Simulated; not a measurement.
AlNi (CsCl type, Pm-3m) is relaxed with plane-wave PAW r²SCAN. What lattice parameters of the conventional cell result?

a = 2.863 Å.

Measured, for comparison: a (Å) 2.882 [static lattice; 0 K; as given in H. Levämäki, M. P. J. Punkkinen, K. Kokko et al., Physical Review B (2014), arXiv:1402.3671] against 2.863. The calculation is for a static lattice.

The r²SCAN relaxation kept the symmetry of its start. The workflow began spin-polarised and lost its moments.

Potentials: the later of the program's two PAW sets.
